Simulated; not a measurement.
According to PBEsol (plane waves, PAW), KTaO3 in the cubic perovskite structure (Pm-3m) relaxes to a = 3.984 Å. K has 12 nearest neighbours from 2.82 Å (cuboctahedral); Ta has 6 nearest neighbours from 1.99 Å (octahedral). Against the elements it lies at -2.70 eV/atom, with no fitted shifts.

It is gapped at this level: 2.15 eV (indirect). The valence maximum lies at R and the conduction minimum at Γ. HSE06 on the same cell gives 3.59 eV. Gap from PBEsol with spin–orbit coupling: 2.01 eV.

The bulk modulus is 203 GPa. The relaxed-ion elastic constants in GPa are C11 = 455, C12 = 78.2, C44 = 99.9. The elastic constants imply a Debye temperature near 607 K. Perturbation theory gives ε∞ = 5.44. Born charges are K +1.15, Ta +8.71, O -3.29 e.

Measured, for comparison: gap (eV) 3.64 [indirect; temperature not stated; as given in Burak Himmetoglu, Anderson Janotti, Journal of Physics Condensed Matter (2016), arXiv:1601.06205] against 2.15 (2.01 with spin–orbit coupling); HSE06 3.59; B₀ (GPa) 220 [temperature not stated; as given in S. Tinte, M. G. Stachiotti, C. O. Rodriguez et al., Physical review. B, Condensed matter (1998), arXiv:cond-mat/9809379] against 203; ε∞ 4.59 [room temperature; 300 K; as given in Yoshimasa Fujii, Tunetaro Sakudo, Journal of the Physical Society of Japan (1976), doi:10.1143/jpsj.41.888] against 5.44. The calculation is for a static lattice.

The PBEsol relaxation kept the symmetry of its start. The run is not spin-polarised. The references are the lowest solids computed at this level, not always the standard phases (solids in place of the gases). Spin–orbit coupling is left out wherever it is not named.

Potentials: the earlier of the program's two PAW sets. The files were generated under PBE; for other functionals the program regenerates the frozen cores, and for LDA and PBEsol the local potential too.
